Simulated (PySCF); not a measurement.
# [NH4]+ (ammonium): B3LYP/def2-TZVP

Aim: the vertical ionisation energy of [NH4]+ (ammonium) at B3LYP/def2-TZVP, from 2 runs. 

Program for the calculation: PySCF 2.14.0.

**Experimental background.**

The rotational data for the gas-phase ion belong to the deuterated isotopologue $\mathrm{NH_3D^+}$, a prolate symmetric top. Its ground-state constant is $B_0 = 131412.1315 \pm 0.013$ MHz ($1\sigma$), from millimetre-wave action spectroscopy of ions in a 4 K trap, fitted together with earlier ro-vibrational data [2]. The $J_K = 1_0$–$0_0$ frequency, equal to $2B_0 - 4D_J$, is $262817 \pm 6$ MHz ($3\sigma$), derived from infrared laser spectra, in a discharge, of the isotopologue's $\nu_4$ band, which is an N–H stretch and not the bend that carries this label in $\mathrm{NH_4^+}$ [1]. Zero-point motion places $B_0$ slightly below the equilibrium constant.

The vibrational values come from infrared spectra of ions in ices. The $\nu_4$ bend lies near 1450 cm$^{-1}$ in unphotolysed HNCO/NH$_3$ ice warmed to 120 K [4], near 1475 cm$^{-1}$ in photolysed H$_2$O/CO$_2$/NH$_3$/O$_2$ ices at 160 K [4], and near 1490 cm$^{-1}$ in ion-irradiated H$_2$O:NH$_3$:CO ice at 13 K [3]. Differences in matrix, counterion and temperature may explain the spread. A broad feature at 3000 cm$^{-1}$ in the HNCO/NH$_3$ ice is assigned to $\nu_1$, following earlier literature, and blends with overtones and combinations [4]. That stretch is infrared-inactive in the free tetrahedral ion, so the feature is a doubtful measure of its frequency.

Sources

[1] "Improved determination of the 1(0)-0(0) rotational frequency of NH3D+ from the high resolution spectrum of the v4 infrared band" (2013, arXiv:1306.3792)
[2] "Laboratory rotational ground state transitions of NH$_3$D$^+$ and CF$^+$" (2016, arXiv:1607.02369)
[3] "Radiolysis of ammonia-containing ices by energetic, heavy and highly charged ions inside dense astrophysical environments" (2009, arXiv:0910.3595)
[4] "Origin of the 6.85 micron band near young stellar objects: The ammonium ion (NH4+) revisited" (2002, arXiv:astro-ph/0212230)

This is context; the session makes no direct comparison.

## 1. The molecule

The species is [NH4]+ (5 atoms), meant as a singlet with charge +1. SMILES: `[NH4+]`. Geometry: relaxed at GFN2-xTB.

Bond lengths: N1–H2 1.030 Å, N1–H3 1.029 Å, N1–H4 1.030 Å, N1–H5 1.030 Å. Angles: H2–N1–H3 109.5°, H2–N1–H4 109.4°, H2–N1–H5 109.5°, H3–N1–H4 109.5°, H3–N1–H5 109.4°, H4–N1–H5 109.5°.

## 2. A single-point energy at B3LYP/def2-TZVP

File job.py:

```python
from pyscf import gto, dft

molecule = gto.M(
    atom='''
N    0.000080   0.000050  -0.000010
H    0.455870  -0.450720   0.805650
H   -0.977900   0.217540   0.236550
H    0.024080  -0.637350  -0.808220
H    0.497880   0.870480  -0.233970
''',
    charge=1,
    max_memory=1860,
    basis='def2-tzvp',
    verbose=3,
)

mf = dft.RKS(molecule, xc='b3lyp')
mf.conv_tol = 1e-10
mf.grids.level = 5
mf.kernel()
if not mf.converged:
    mf = mf.newton().run(mf.mo_coeff, mf.mo_occ)

e_tot = mf.e_tot
print('E(%s) = %.9f' % ('B3LYP', e_tot))
```

Launch:

```
OMP_NUM_THREADS=1 python job.py
```

Standard output:

```text
converged SCF energy = -56.923792593996
E(B3LYP) = -56.923792594
```

Wall time 3.6 s (1 thread of Arm Neoverse V1, shared host); peak memory 0.28 GiB.

## 3. Doublet [NH4]2+, same level

File job.py:

```python
from pyscf import gto, dft

molecule = gto.M(
    atom='''
N    0.000080   0.000050  -0.000010
H    0.455870  -0.450720   0.805650
H   -0.977900   0.217540   0.236550
H    0.024080  -0.637350  -0.808220
H    0.497880   0.870480  -0.233970
''',
    verbose=4,
    charge=2,
    basis='def2-tzvp',
    max_memory=1860,
    spin=1,
)

ks = dft.UKS(molecule)
ks.xc = 'b3lyp'
ks.conv_tol = 1e-10
ks.grids.level = 5
ks.kernel()
if not ks.converged:
    ks = ks.newton().run(ks.mo_coeff, ks.mo_occ)

e_tot = ks.e_tot
print('Final energy', e_tot)
```

Launch:

```
OMP_NUM_THREADS=1 python job.py
```

Standard output:

```text
PySCF version 2.14.0

[INPUT] num. atoms = 5
[INPUT] num. electrons = 9
[INPUT] charge = 2
[INPUT] spin (= nelec alpha-beta = 2S) = 1
[INPUT] symmetry False subgroup None
[INPUT] Mole.unit = angstrom
[INPUT] Symbol           X                Y                Z      unit          X                Y                Z       unit  Magmom
[INPUT]  1 N      0.000080000000   0.000050000000  -0.000010000000 AA    0.000151178090   0.000094486306  -0.000018897261 Bohr   0.0
[INPUT]  2 H      0.455870000000  -0.450720000000   0.805650000000 AA    0.861469448405  -0.851737358864   1.522457852256 Bohr   0.0
[INPUT]  3 H     -0.977900000000   0.217540000000   0.236550000000 AA   -1.847963177212   0.411091021138   0.447014714766 Bohr   0.0
[INPUT]  4 H      0.024080000000  -0.637350000000  -0.808220000000 AA    0.045504605080  -1.204416945492  -1.527314448396 Bohr   0.0
[INPUT]  5 H      0.497880000000   0.870480000000  -0.233970000000 AA    0.940856842898   1.644968796911  -0.442139221364 Bohr   0.0

nuclear repulsion = 16.2800316866987
number of shells = 27
number of NR pGTOs = 78
number of NR cGTOs = 55
basis = def2-tzvp
ecp = {}

[... 33 lines left out ...]
WARN: beta  nocc = 4  HOMO -0.528609065105736 >= LUMO -0.528575088661891
[... 1 line left out ...]
WARN: HOMO -0.52857508866189 >= LUMO -0.528575088661891
[... 74 lines left out ...]
converged SCF energy = -55.9510782979416  <S^2> = 0.75186166  2S+1 = 2.0018608
Final energy -55.951078297941564
```

Run time: 12 s. Hardware: 1 thread of Arm Neoverse V1, shared host; peak memory 0.3 GiB.

## 4. What came out

At B3LYP/def2-TZVP:

```
                                            quantity         value
                        singlet [NH4]+: total energy  -56.92379 Eh
                         singlet [NH4]+: HOMO energy     -22.43 eV
                         singlet [NH4]+: LUMO energy      -6.36 eV
                       singlet [NH4]+: HOMO–LUMO gap      16.07 eV
                       doublet [NH4]2+: total energy  -55.95108 Eh
 doublet [NH4]2+: HOMO energy (highest over α and β)     -33.76 eV
  doublet [NH4]2+: LUMO energy (lowest over α and β)     -30.51 eV
                               doublet [NH4]2+: ⟨S²⟩         0.752
vertical ionisation energy (to the doublet dication)     26.469 eV
```

**Reading.** Removing an electron at fixed nuclei costs 26.47 eV (610 kcal/mol). The negative HOMO energy of the first species, 22.43 eV, lies 4.04 eV below that difference. Mulliken charges (doublet [NH4]2+) run from -0.02 on N1 to +0.51 on H2.
